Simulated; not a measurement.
CH3FO3, closed shell: a nudged elastic band.

in.yaml

```yaml
crystal:
  periodic: [false, false, false]
  atoms:
    - {symbol: H, position_ang: [-0.174653, 0.089138, -1.433860]}
    - {symbol: O, position_ang: [0.173906, -0.712535, -0.989284]}
    - {symbol: C, position_ang: [0.207511, -0.469178, 0.296001]}
    - {symbol: O, position_ang: [0.669073, -1.510830, 0.961737]}
    - {symbol: O, position_ang: [-0.135641, 0.571729, 0.833614]}
    - {symbol: H, position_ang: [-0.616508, 1.537426, -0.323238]}
    - {symbol: F, position_ang: [-0.793700, 1.766116, -1.242153]}
    - {symbol: H, position_ang: [0.670011, -1.271765, 1.897183]}
basis:
  gaussian: {orbitals: def2-SVP}
hamiltonian: {xc: pbe0, dispersion: d4}
neb:
  images: 5
  climbing: true
  max_iterations: 30
  initial_path: idpp
  spring: 500.0
  final_atoms:
    - {symbol: H, position_ang: [-0.387907, 0.603292, -1.613049]}
    - {symbol: O, position_ang: [0.178730, -0.723954, -0.986748]}
    - {symbol: C, position_ang: [0.227277, -0.543159, 0.210279]}
    - {symbol: O, position_ang: [0.662731, -1.475061, 1.035975]}
    - {symbol: O, position_ang: [-0.133930, 0.567417, 0.832416]}
    - {symbol: H, position_ang: [-0.443474, 1.205773, 0.153029]}
    - {symbol: F, position_ang: [-0.727580, 1.506401, -1.572729]}
    - {symbol: H, position_ang: [0.624154, -1.140608, 1.940827]}
```

Run by:

```bash
dft run in.yaml --threads 4 --pin off --events-out ev --progress --plain --max-ram 9574MiB
```

What the program printed:

```
Functional definition: PBE0
  name "PBE0"
  cite "Adamo & Barone, J. Chem. Phys. 110, 6158 (1999) doi:10.1063/1.478522"
  cite "Perdew, Burke & Ernzerhof, Phys. Rev. Lett. 77, 3865 (1996) doi:10.1103/PhysRevLett.77.3865"
  parent pbe
  parameter a = 0.25
  parameter kappa = 0.804
  parameter beta = 0.06672455060314922
  exchange = (1 - a)*pbe_x(kappa = kappa, mu = beta*pi^2/3) + a*exact_x
  correlation = pbe_c(beta = beta)
897 factors; integrals over basis functions are off by at most 3.7e-4 eV
mean field evaluation 1: about -9921.5360 eV, gradient 6.0e1 eV
mean field evaluation 2: about -9917.9434 eV, gradient 7.7e1 eV
mean field evaluation 4: about -9927.2319 eV, gradient 2.9e0 eV
mean field evaluation 8: about -9927.2798 eV, gradient 3.7e-2 eV
mean field -9927.27983817 eV, -364.8208051009 hartree, gradient 2.5e-5 eV, S^2 0.000000; 0 other end points of the search recorded, 0 dependent functions left out
the calculation of the forces begins
reference -9927.27985356 eV, -364.8208056662 hartree; 21, 21 occupied and 64, 64 virtual orbitals, 897 factors
900 factors; integrals over basis functions are off by at most 1.3e-3 eV
mean field evaluation 16: about -9921.4036 eV, gradient 6.0e1 eV
mean field -9927.21678577 eV, -364.8184879679 hartree, gradient 4.2e-5 eV, S^2 0.000000; 0 other end points of the search recorded, 0 dependent functions left out
the calculation of the forces begins
reference -9927.21680150 eV, -364.8184885461 hartree; 21, 21 occupied and 64, 64 virtual orbitals, 900 factors
WARN: NEB end point (image 0): max|allowed force component| = 2.204e-1 eV/Å (the criterion of neb.relax_end_points is 1.000e-2). That is over neb.f_tol: it is no minimum, so the barrier can be far off. Relax it first
WARN: NEB end point (image 6): max|allowed force component| = 2.314e-1 eV/Å (the criterion of neb.relax_end_points is 1.000e-2). That is over neb.f_tol: it is no minimum, so the barrier can be far off. Relax it first
897 factors; integrals over basis functions are off by at most 5.0e-4 eV
mean field evaluation 32: about -9917.7258 eV, gradient 7.6e1 eV
mean field -9926.93437105 eV, -364.8081094181 hartree, gradient 2.8e-5 eV, S^2 0.000000; 0 other end points of the search recorded, 0 dependent functions left out
the calculation of the forces begins
reference -9926.93438656 eV, -364.8081099882 hartree; 21, 21 occupied and 64, 64 virtual orbitals, 897 factors
897 factors; integrals over basis functions are off by at most 9.2e-4 eV
mean field -9926.38405219 eV, -364.7878855734 hartree, gradient 5.1e-5 eV, S^2 0.000000; 0 other end points of the search recorded, 0 dependent functions left out
the calculation of the forces begins
reference -9926.38406794 eV, -364.7878861522 hartree; 21, 21 occupied and 64, 64 virtual orbitals, 897 factors
898 factors; integrals over basis functions are off by at most 1.2e-3 eV
mean field evaluation 64: about -9926.0851 eV, gradient 1.8e0 eV
mean field -9926.13024785 eV, -364.7785584358 hartree, gradient 6.5e-5 eV, S^2 0.000000; 0 other end points of the search recorded, 0 dependent functions left out
the calculation of the forces begins
reference -9926.13026375 eV, -364.7785590201 hartree; 21, 21 occupied and 64, 64 virtual orbitals, 898 factors
899 factors; integrals over basis functions are off by at most 1.2e-3 eV
mean field -9926.34415147 eV, -364.7864192488 hartree, gradient 4.9e-5 eV, S^2 0.000000; 0 other end points of the search recorded, 0 dependent functions left out
the calculation of the forces begins
reference -9926.34416733 eV, -364.7864198316 hartree; 21, 21 occupied and 64, 64 virtual orbitals, 899 factors
900 factors; integrals over basis functions are off by at most 9.8e-4 eV
mean field evaluation 96: about -9926.8368 eV, gradient 7.2e-2 eV
mean field -9926.87383276 eV, -364.8058846773 hartree, gradient 5.7e-5 eV, S^2 0.000000; 0 other end points of the search recorded, 0 dependent functions left out
the calculation of the forces begins
reference -9926.87384852 eV, -364.8058852564 hartree; 21, 21 occupied and 64, 64 virtual orbitals, 900 factors
NEB iter   1: max|band force component| = 2.332e0 eV/Å  barrier→ = 1.1460 eV  barrier← = 1.0831 eV  Δτ_max = 0.1421 Å  (181 SCF iters)
NEB iter   2: max|band force component| = 1.291e0 eV/Å  barrier→ = 0.3758 eV  barrier← = 0.3129 eV  Δτ_max = 0.0946 Å  (149 SCF iters)
NEB iter   3: max|band force component| = 1.066e0 eV/Å  barrier→ = 0.3190 eV  barrier← = 0.2561 eV  Δτ_max = 0.0445 Å  (148 SCF iters)
NEB iter   4: max|band force component| = 2.594e-1 eV/Å  barrier→ = 0.2737 eV  barrier← = 0.2108 eV  CI = image 3  Δτ_max = 0.0157 Å  (147 SCF iters)
NEB iter   5: max|band force component| = 1.685e-1 eV/Å  barrier→ = 0.2755 eV  barrier← = 0.2126 eV  CI = image 3  Δτ_max = 0.0052 Å  (138 SCF iters)
NEB iter   6: max|band force component| = 4.297e-2 eV/Å  barrier→ = 0.2755 eV  barrier← = 0.2126 eV  CI = image 3  Δτ_max = 0.0000 Å  (956 SCF iters)
Total energy: -9927.09054022 eV, -364.8138485294 hartree
Atom 0 at    -0.268752     0.341059    -1.416142 Å, force    -0.000226    -0.000016    -0.002607 eV/Å
Atom 1 at     0.150676    -0.659634    -1.020505 Å, force    -0.002684     0.011779    -0.007497 eV/Å
Atom 2 at     0.197853    -0.462793     0.219768 Å, force     0.011016    -0.038842     0.034381 eV/Å
Atom 3 at     0.641646    -1.434972     0.977360 Å, force    -0.003991     0.016760     0.002560 eV/Å
Atom 4 at    -0.162280     0.625430     0.770369 Å, force     0.000251     0.003762    -0.008090 eV/Å
Atom 5 at    -0.490123     1.258256    -0.117514 Å, force    -0.003364     0.007057    -0.007472 eV/Å
Atom 6 at    -0.686944     1.467878    -1.311008 Å, force    -0.002173     0.005166    -0.000929 eV/Å
Atom 7 at     0.617923    -1.135123     1.897672 Å, force     0.001170    -0.005667    -0.010346 eV/Å
Dipole moment:     0.138836    -0.211318     0.594371 e Å

[the SCF lines of later steps are left out]
```

The lines “mean field evaluation” count trial sets of orbitals through the whole run, from several starts and some on an approximate energy, so they need not fall steadily or lie above the final value.

Hardware: 4 CPU threads of an Arm Neoverse V2, shared host. Wall time about 39 s.


The run ended normally. The spring constant of 500 eV/Å² is a hundred times the default.